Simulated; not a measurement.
In the unnamed program at the PBEsol level (PAW), Co in the hcp (Mg type) structure (P6_3/mmc) relaxes to a = 2.456 Å, c = 3.968 Å. Co has 12 nearest neighbours from 2.44 Å (anticuboctahedral).

Electronic character: metallic (no gap). The magnetic state found is ferromagnetic. The net moment is 1.56 μB per atom.

Measured, for comparison: V (Å³/atom) 10.96 [static lattice; 0 K; as given in K. Lejaeghere, V. Van Speybroeck, G. Van Oost et al., Critical reviews in solid state and materials sciences (2013), arXiv:1204.2733] against 10.36. The calculation is for a static lattice.

The cell was relaxed with PBEsol under the symmetry of its start. The final state is ferromagnetic, chosen from 5 collinear starts compared on coarse meshes (ties went to the first, and starts can fall back to one state), not a proven ground state. Textbook magnetic order: ferromagnetic. Axis ratios of metals converge slowly with the k-mesh, so a and c are less sure than the volume.

Potentials: the earlier of the program's two PAW sets. The files were generated under PBE; for other functionals the program regenerates the frozen cores, and for LDA and PBEsol the local potential too.
